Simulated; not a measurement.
## Data sheet: Os (DFT)

Os:
```xyz
2
Lattice="2.7157 0.0000 0.0000 -1.3579 2.3519 0.0000 0.0000 0.0000 4.2897" Properties=species:S:1:pos:R:3 pbc="T T T"
Os     0.0000     1.5679     3.2172
Os     1.3579     0.7840     1.0724
```

Space group P6_3/mmc (No. 194), hcp (Mg type); conventional cell a = 2.7157 Å, b = 2.7157 Å, c = 4.2897 Å, α = 90.00°, β = 90.00°, γ = 120.00°.

Method: LDA (plane waves, PAW). Structure relaxed to zero pressure with the same functional. Other levels are named where they apply.

**Cell and energy**

```yaml
volume_per_atom: 13.70 Å³
density: 23.06 g/cm³
```

**Electronic structure**

```yaml
electronic_character: metallic (no gap)
Density of states at the Fermi level: 0.58 states/eV per atom (mean over ±0.08 eV)
```

**Mechanics**

```yaml
Bulk modulus (Birch–Murnaghan fit): 447 GPa
Pressure derivative B′: 4.7
Elastic constants (relaxed ions, GPa): C11 = 816, C12 = 252, C13 = 247, C33 = 914, C44 = 283
mechanical_stability: stable (all eigenvalues of C positive)
hill_bulk_and_shear_moduli: 448 and 289 GPa
Young's modulus: 714 GPa
Poisson's ratio: 0.23
debye_temperature_from_the_elastic_constants: 488 K
```

Measured values beside these (the calculation is for a static lattice, so differences also hold thermal and zero-point effects unless the basis says static lattice):

```tsv
quantity	measured	LDA	basis and source
V (Å³/atom)	13.85	13.70	static lattice; 0 K; as given in K. Lejaeghere, V. Van Speybroeck, G. Van Oost et al., Critical reviews in solid state and materials sciences (2013), arXiv:1204.2733
B₀ (GPa)	425	447	static lattice; 0 K; zero-point energy and finite temperature contributions removed; as given in Vázquez-Parga, Fernández-Martínez, Viñes, J. Chem. Theory Comput. (2023), doi:10.1021/acs.jctc.3c00612
C11 (GPa)	763	816	0 K or low temperature; 0 K; as given in Zhong-Li Liu, Ya-Dong Wei, Xiao-Dong Xu et al., Computational Materials Science (2023), arXiv:2002.00005
C12 (GPa)	228	252	0 K or low temperature; 0 K; as given in Zhong-Li Liu, Ya-Dong Wei, Xiao-Dong Xu et al., Computational Materials Science (2023), arXiv:2002.00005
C13 (GPa)	218	247	0 K or low temperature; 0 K; as given in Zhong-Li Liu, Ya-Dong Wei, Xiao-Dong Xu et al., Computational Materials Science (2023), arXiv:2002.00005
C33 (GPa)	843	914	0 K or low temperature; 0 K; as given in Zhong-Li Liu, Ya-Dong Wei, Xiao-Dong Xu et al., Computational Materials Science (2023), arXiv:2002.00005
C44 (GPa)	269	283	0 K or low temperature; 0 K; as given in Zhong-Li Liu, Ya-Dong Wei, Xiao-Dong Xu et al., Computational Materials Science (2023), arXiv:2002.00005
```

Symmetry was held in the LDA relaxation. The run is not spin-polarised. As this level gives no gap, shear constants depend on the k-mesh and smearing (Fermi–Dirac, 0.1 eV here). Axis ratios of metals converge slowly with the k-mesh, so a and c are less sure than the volume. Spin–orbit coupling is left out wherever it is not named.

Potentials: the later of the program's two PAW sets.
